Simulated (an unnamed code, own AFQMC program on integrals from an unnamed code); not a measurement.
# C₂H₂ (singlet): AFQMC on the coupled-cluster ladder at distance C1–C2 = 1.740 Å, cc-pVDZ, part 2 of 2

unnamed code, Gaussian basis, and an in-house AFQMC program on its integrals; all values are calculated; cc-pVDZ, frozen cores. The steps go on from the part before.

### 13 CCSD(T) on UHF

Contents of in.yaml:

```yaml
crystal:
  periodic: [false, false, false]
  atoms:
    - {symbol: C, position_ang: [0.000000, 0.000000, 0.760125]}
    - {symbol: C, position_ang: [0.000000, 0.000000, -0.979875]}
    - {symbol: H, position_ang: [0.000000, -0.939613, 1.309286]}
    - {symbol: H, position_ang: [0.000000, 0.939613, 1.309286]}
basis:
  gaussian: {orbitals: cc-pVDZ}
magnetization: {spin_polarized: true, initial_magnetization: 0}
correlation: {method: ccsd_t, electrons: outside_noble_gas, hamiltonian_folder: ham}
```

Run with:

```
$ dft run in.yaml --threads 1 --pin off --events-out ev --progress --plain --max-ram 1382MiB
```

The program printed, cut to the lines that bear on the results:

```text
Functional definition: HF
  name "HF"
  cite "Fock, Z. Phys. 61, 126 (1930) doi:10.1007/BF01340294"
  parent pbe
[...]
352 factors; integrals over basis functions are off by at most 1.7e-3 eV
[...]
mean field -2086.85398976 eV, -76.6904696032 hartree, gradient 1.3e-6 eV, S^2 1.028285; 24 other end points of the search recorded, 0 dependent functions left out
determinant -2086.85398976 eV, -76.6904696032 hartree, with singles and doubles -2093.58065844 eV, -76.9376701176 hartree
determinant -2086.56027193 eV, -76.6796756722 hartree, with singles and doubles -2092.89914291 eV, -76.9126248840 hartree
determinant -2085.31830909 eV, -76.6340343797 hartree, with singles and doubles -2091.49950985 eV, -76.8611893178 hartree
determinant -2084.66867292 eV, -76.6101606907 hartree, with singles and doubles -2091.39079402 eV, -76.8571940846 hartree
[...]
determinant -2086.82063929 eV, -76.6892439962 hartree, with singles and doubles -2093.60846207 eV, -76.9386918823 hartree
determinant -2086.85398976 eV, -76.6904696032 hartree, with singles and doubles -2093.69554901 eV, -76.9418922684 hartree
determinant -2086.82063929 eV, -76.6892439962 hartree, with singles and doubles -2093.70301875 eV, -76.9421667762 hartree
determinant -2085.70586159 eV, -76.6482766711 hartree, with singles and doubles -2093.74363351 eV, -76.9436593410 hartree
2 core orbitals not correlated: weight in the atoms' cores, before any rotation towards them, 1.000 or more for the frozen orbitals, at most 0.000 for the correlated occupied ones
reference -2086.82063929 eV, -76.6892439962 hartree; 5, 5 occupied and 31, 31 virtual orbitals, 352 factors
second order -5.35288421 eV of doubles, -0.00000000 eV of singles
cycle   1  -6.88237974 eV  change   -2.8e-7 eV  update   2.1e-6
perturbative correction -0.34693939 eV, -0.0127497874 hartree
Total energy: -2094.04995842 eV, -76.9549165739 hartree
```

Wall time 3.9 s (1 thread of Arm Neoverse V2, shared host).

From the report: ⟨S²⟩ of the determinant 0.813 (pure singlet: 0.00); correlation -7.2293 eV; T1 0.085; largest double amplitude 0.25. The determinant is far from a pure spin state, so its energy mixes those of several spin states (harmless only where they are near-degenerate, as at dissociation).

This run also writes the integrals to the folder ham.

### 14 CCSDT(Q) on UHF

Changes to in.yaml since step 13:

```diff
@@ -10,2 +10,2 @@
 magnetization: {spin_polarized: true, initial_magnetization: 0}
-correlation: {method: ccsd_t, electrons: outside_noble_gas, hamiltonian_folder: ham}
+correlation: {method: ccsdt_q, electrons: outside_noble_gas}
```

Same command.

The program printed, cut to the lines that bear on the results:

```text
Functional definition: HF
  name "HF"
  cite "Fock, Z. Phys. 61, 126 (1930) doi:10.1007/BF01340294"
  parent pbe
[...]
698 factors; integrals over basis functions are off by at most 1.4e-7 eV
[...]
mean field -2086.85400373 eV, -76.6904701168 hartree, gradient 1.3e-6 eV, S^2 1.028288; 23 other end points of the search recorded, 0 dependent functions left out
determinant -2086.85400373 eV, -76.6904701168 hartree, with singles and doubles -2093.58067097 eV, -76.9376705784 hartree
determinant -2086.56028484 eV, -76.6796761464 hartree, with singles and doubles -2092.89915536 eV, -76.9126253416 hartree
determinant -2085.31832405 eV, -76.6340349292 hartree, with singles and doubles -2091.49952220 eV, -76.8611897715 hartree
determinant -2084.66869389 eV, -76.6101614612 hartree, with singles and doubles -2091.39080259 eV, -76.8571943997 hartree
[...]
determinant -2086.82065249 eV, -76.6892444812 hartree, with singles and doubles -2093.60847393 eV, -76.9386923181 hartree
determinant -2086.85400373 eV, -76.6904701168 hartree, with singles and doubles -2093.69556334 eV, -76.9418927949 hartree
determinant -2086.82065249 eV, -76.6892444812 hartree, with singles and doubles -2093.70303320 eV, -76.9421673071 hartree
determinant -2085.70587045 eV, -76.6482769969 hartree, with singles and doubles -2093.74364512 eV, -76.9436597678 hartree
2 core orbitals not correlated: weight in the atoms' cores, before any rotation towards them, 1.000 or more for the frozen orbitals, at most 0.000 for the correlated occupied ones
reference -2086.82065249 eV, -76.6892444812 hartree; 5, 5 occupied and 31, 31 virtual orbitals, 698 factors
second order -5.35290447 eV of doubles, -0.00000000 eV of singles
cycle   1  -6.07846936 eV  change   -7.3e-1 eV  update   9.7e-2
[...]
cycle  21  -7.37406419 eV  change    3.7e-8 eV  update   9.5e-7
perturbative correction -0.05879828 eV, -0.0021607971 hartree
Total energy: -2094.25351497 eV, -76.9623971391 hartree
```

Run time: 16 s. Hardware: 1 thread of Arm Neoverse V2, shared host.

From the report: ⟨S²⟩ of the determinant 0.813 (pure singlet: 0.00); correlation -7.4329 eV; T1 0.115; largest double amplitude 0.40. The determinant is far from a pure spin state, so its energy mixes those of several spin states (harmless only where they are near-degenerate, as at dissociation).

### 15 Phaseless AFQMC, CISD trial on UHF

It reads the integrals that the CCSD(T) run on this determinant wrote.

Run with:

```
$ afqmc ham --method phaseless --trial cisd --walkers 60 --populations 1 --least-time 40 --time-step 0.005 --steps-per-block 50 --equilibration-blocks 40 --max-blocks 300 --target-error 0.00076 --factor-cut 1e-05 --start spin_pure --seed 2487 --release-times 0.24,0.51,0.99,1.62,2.4 --release-step 0.03 --release-every 4 --taylor-order 6
```

The program printed:

```text
orbitals 36  electrons 5 5  factors 272 of 352
reference energy -76.68924400 Eh
CCSD correlation -0.25292221 Eh in 16 cycles, weight of the determinant in the CISD state 0.7097
energy of the start -76.886542 Eh
 block  time / (1/Eh)  mean weight  energy / Eh
     1     0.250  0.9979  -76.915291
     2     0.500  1.0009  -76.931257
     3     0.750  0.9997  -76.947510
     4     1.000  0.9983  -76.952092
     5     1.250  0.9988  -76.945804
     6     1.500  0.9989  -76.946196
     7     1.750  1.0021  -76.944767
     8     2.000  1.0003  -76.944484
     9     2.250  1.0013  -76.944893
    10     2.500  1.0007  -76.948686
    17     4.250  0.9999  -76.963919
    25     6.250  1.0005  -76.954563
    33     8.250  1.0000  -76.956477
    41    10.250  1.0003  -76.975643
    49    12.250  0.9971  -77.006215
    57    14.250  1.0023  -76.946060
    65    16.250  1.0029  -76.951926
    73    18.250  0.9989  -76.966657
    81    20.250  1.0010  -76.977322
    89    22.250  1.0007  -76.956982
    97    24.250  1.0005  -76.946511
   105    26.250  1.0001  -76.954728
   113    28.250  1.0021  -76.979498
   121    30.250  0.9957  -76.982113
   129    32.250  0.9993  -76.965479
   137    34.250  1.0019  -76.965459
   145    36.250  1.0015  -76.956856
   153    38.250  0.9994  -76.954056
   161    40.250  0.9999  -76.960008
   169    42.250  1.0009  -76.951326
   177    44.250  1.0018  -76.961374
   185    46.250  0.9989  -76.955146
   193    48.250  0.9992  -76.958779
   201    50.250  0.9990  -76.952318
   209    52.250  1.0000  -76.945423
   217    54.250  1.0019  -76.966335
   225    56.250  0.9986  -76.960424
   233    58.250  1.0023  -76.974882
   241    60.250  1.0021  -76.949903
   249    62.250  1.0020  -76.960078
   257    64.250  0.9960  -76.966205
   265    66.250  1.0017  -76.965256
   273    68.250  0.9983  -76.954100
   281    70.250  1.0009  -76.964467
   289    72.250  0.9998  -76.959501
   297    74.250  0.9990  -76.981929
   305    76.250  1.0016  -76.960233
   313    78.250  1.0007  -76.974970
   321    80.250  0.9999  -76.978240
   329    82.250  0.9986  -76.956943
   337    84.250  1.0012  -76.972036
blocks merged  error / Eh  count
     1  0.000585  300
     2  0.000715  150
     4  0.000814  75
     8  0.000854  37
    16  0.000975  18
    32  0.000998  9
released: time / (1/Eh)  energy / Eh  error  mean overlap
  0.24  -76.959723  0.000957  1.0175
  0.51  -76.961661  0.001086  1.0035
  0.99  -76.961183  0.001223  1.0073
  1.62  -76.960425  0.001459  1.0159
  2.40  -76.959935  0.001754  1.0390
energy -76.960746 +/- 0.000975 Eh
```

Energy -2094.2086 ± 0.0265 eV. Caveats: constraint bias not in the error.

### 16 Phaseless AFQMC, single-determinant trial on UHF

It reads the integrals that the CCSD(T) run on this determinant wrote.

Run with:

```
$ afqmc ham --method phaseless --trial hf --walkers 120 --populations 1 --least-time 40 --time-step 0.005 --steps-per-block 20 --equilibration-blocks 160 --max-blocks 600 --target-error 0.00228 --factor-cut 1e-05 --start spin_pure --seed 2948 --taylor-order 6
```

The program printed:

```text
orbitals 36  electrons 5 5  factors 272 of 352
reference energy -76.68924400 Eh
CCSD correlation -0.25292221 Eh in 16 cycles, weight of the determinant in the CISD state 0.7097
energy of the start -76.703763 Eh
 block  time / (1/Eh)  mean weight  energy / Eh
     1     0.100  1.0006  -76.755649
     2     0.200  0.9994  -76.794688
     3     0.300  1.0017  -76.824089
     4     0.400  1.0020  -76.844046
     5     0.500  1.0008  -76.861068
     6     0.600  1.0016  -76.890502
     7     0.700  1.0030  -76.905579
     8     0.800  1.0001  -76.922224
     9     0.900  1.0004  -76.925854
    10     1.000  1.0012  -76.918140
    15     1.500  1.0000  -76.957101
    29     2.900  1.0009  -76.981374
    43     4.300  0.9995  -76.927494
    57     5.700  1.0002  -76.964272
    71     7.100  0.9996  -76.977485
    85     8.500  1.0065  -77.184897
    99     9.900  0.9992  -76.962508
   113    11.300  1.0009  -76.976675
   127    12.700  0.9983  -76.940543
   141    14.100  0.9997  -76.978442
   155    15.500  0.9983  -76.975905
   169    16.900  0.9990  -76.980186
   183    18.300  0.9987  -76.986734
   197    19.700  1.0007  -76.968264
   211    21.100  1.0023  -76.932162
   225    22.500  1.0016  -76.951928
   239    23.900  0.9992  -76.953659
   253    25.300  0.9996  -76.936857
   267    26.700  1.0013  -76.962367
   281    28.100  0.9974  -76.971135
   295    29.500  1.0001  -76.951764
   309    30.900  0.9998  -76.951244
   323    32.300  1.0002  -76.947777
   337    33.700  0.9995  -76.947029
   351    35.100  1.0017  -76.956705
   365    36.500  1.0005  -76.946406
   379    37.900  0.9994  -76.949829
   393    39.300  1.0005  -76.952836
   407    40.700  0.9993  -77.043919
   421    42.100  0.9993  -76.927815
   435    43.500  1.0004  -76.941425
   449    44.900  1.0003  -76.968023
   463    46.300  0.9978  -76.947592
   477    47.700  1.0005  -76.960964
   491    49.100  1.0011  -76.947806
   505    50.500  1.0013  -77.002952
   519    51.900  1.0007  -76.987138
   533    53.300  1.0017  -76.966644
   547    54.700  0.9990  -76.960729
blocks merged  error / Eh  count
     1  0.001017  400
     2  0.001354  200
     4  0.001772  100
     8  0.002099  50
    16  0.002171  25
    32  0.001978  12
energy -76.963679 +/- 0.002171 Eh
```

Energy -2094.2884 ± 0.0591 eV. Caveats: constraint bias not in the error.

### 17 All levels side by side

On the RHF determinant, counted from CCSDT(Q) (a yardstick, not exact):

```
                                                             level  energy (eV)  from CCSDT(Q) (kcal/mol)  statistical error (kcal/mol)
                                                                HF   -2085.7059                   +196.92                                       
                                                               MP2   -2092.8745                    +31.61                                       
                                                              CCSD   -2093.7432                    +11.58                                       
                                                           CCSD(T)   -2094.1730                     +1.67                                       
                                                          CCSDT(Q)   -2094.2453                      0.00                                       
               Phaseless AFQMC, CISD trial, step 0.005, 60 walkers   -2094.2047                     +0.94                          0.62
Phaseless AFQMC, single-determinant trial, step 0.005, 120 walkers   -2094.0852                     +3.69                          2.24
```

On the UHF determinant, counted from CCSDT(Q) (a yardstick, not exact):

| level | energy (eV) | from CCSDT(Q) (kcal/mol) | statistical error (kcal/mol) |
| --- | --- | --- | --- |
| HF | -2086.8206 | +171.41 |  |
| MP2 | -2092.1735 | +47.97 |  |
| CCSD | -2093.7030 | +12.69 |  |
| CCSD(T) | -2094.0500 | +4.69 |  |
| CCSDT(Q) | -2094.2535 | 0.00 |  |
| Phaseless AFQMC, CISD trial, step 0.005, 60 walkers | -2094.2086 | +1.04 | 0.61 |
| Phaseless AFQMC, single-determinant trial, step 0.005, 120 walkers | -2094.2884 | -0.80 | 1.36 |

The functionals' totals stand on their own zeros and serve differences with other points: PBE -2096.861 eV; r2SCAN -2098.276 eV; PBE0 -2096.836 eV; B3LYP -2099.781 eV; wB97M-V -2098.571 eV; B2PLYP -2097.197 eV.

### 18 Outcome

What follows sums up all 2 parts.

| quantity | value |
| --- | --- |
| CCSD(T) on RHF from CCSDT(Q) | +1.67 kcal/mol |
| Phaseless AFQMC, CISD trial on RHF from CCSDT(Q) | +0.94 ± 0.62 kcal/mol |
| Phaseless AFQMC, single-determinant trial on RHF from CCSDT(Q) | +3.69 ± 2.24 kcal/mol |
| CCSD(T) on UHF from CCSDT(Q) | +4.69 kcal/mol |
| Phaseless AFQMC, CISD trial on UHF from CCSDT(Q) | +1.04 ± 0.61 kcal/mol |
| Phaseless AFQMC, single-determinant trial on UHF from CCSDT(Q) | -0.80 ± 1.36 kcal/mol |

**Reading.** On RHF the phaseless walk with the CISD trial lies +0.94 kcal/mol from CCSDT(Q), within three error bars. On UHF the phaseless walk with the CISD trial lies +1.04 kcal/mol from CCSDT(Q), within three error bars. Error bars are statistical and leave out the constraint, the time step and what remains of the start.
